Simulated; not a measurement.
# Computed properties of TiPbO$_{3}$

TiPbO$_{3}$ (cubic perovskite, space group No. 221), a = b = c = 3.884 Å, α = β = γ = 90.00°.

Space group Pm-3m (No. 221), cubic perovskite; conventional cell a = b = c = 3.8839 Å, α = β = γ = 90.00°.

Method: DFT-LDA with PAW potentials. The cell and atoms are relaxed at this level. Other levels are named where they apply.

**Cell and energy**

```json
{
  "volume_per_atom": "11.72 Å³",
  "density": "8.59 g/cm³",
  "Formation energy from the elements (no fitted shifts)": "-2433 meV/atom"
}
```

**Electronic structure**

```json
{
 "band_gap": "1.51 eV (smallest direct gap 1.51 eV)",
 "valence_band_maximum": "at X",
 "conduction_band_minimum": "at Γ",
 "Electron effective mass, band 1 of 3 at the edge": "0.92 along [110], 0.69 along [111] (mₑ)",
 "Electron effective mass, band 2 of 3 at the edge": "0.42 along [100], 0.78 along [110], 0.61 along [111] (mₑ)",
 "Electron effective mass, band 3 of 3 at the edge": "0.42 along [100], 0.42 along [110], 0.61 along [111] (mₑ)",
 "hole_effective_mass": "0.21, 0.73, 0.73 mₑ (principal values)"
}
```

**Mechanics**

```json
{
 "Bulk modulus (Birch–Murnaghan fit)": "206 GPa",
 "Pressure derivative B′": "4.4",
 "Elastic constants (relaxed ions, GPa)": "C11 = 347, C12 = 135, C44 = 105",
 "mechanical_stability": "stable (all eigenvalues of C positive)",
 "hill_bulk_and_shear_moduli": "206 and 105 GPa",
 "Young's modulus": "270 GPa",
 "Poisson's ratio": "0.28",
 "debye_temperature_from_the_elastic_constants": "512 K"
}
```

**Dielectric response**

```json
{
 "Electronic dielectric constant ε∞ (DFPT)": "8.58",
 "Born charges (a third of the trace)": "Pb +3.92, Ti +7.21, O -3.71 e"
}
```

**Phonons**

```json
{
 "Highest zone-centre frequency (without LO–TO term)": "505 cm^-1",
 "zone_centre_stability": "unstable, softest mode 144i cm⁻¹",
 "dynamical_stability_on_the_path": "unstable, down to 147i cm⁻¹"
}
```

Measured values beside these (the calculation is for a static lattice, so differences also hold thermal and zero-point effects unless the basis says static lattice):

```tsv
quantity	measured	LDA	basis and source
a (Å)	3.930	3.884	0 K or low temperature; 0 K; cubic phase extrapolated to 0 K; as given in D. I. Bilc, R. Orlando, R. Shaltaf et al., Physical Review B (2008), arXiv:0805.0753
```

This is a known high-temperature phase of the composition, computed here at zero pressure and temperature. The cell was relaxed with LDA under the symmetry of its start. No spin polarisation was allowed. The references are the lowest solids computed at this level, not always the standard phases (solids in place of the gases). Scalar-relativistic: spin–orbit coupling is off unless named, which matters more the heavier the elements.

Potentials: the later of the program's two PAW sets.
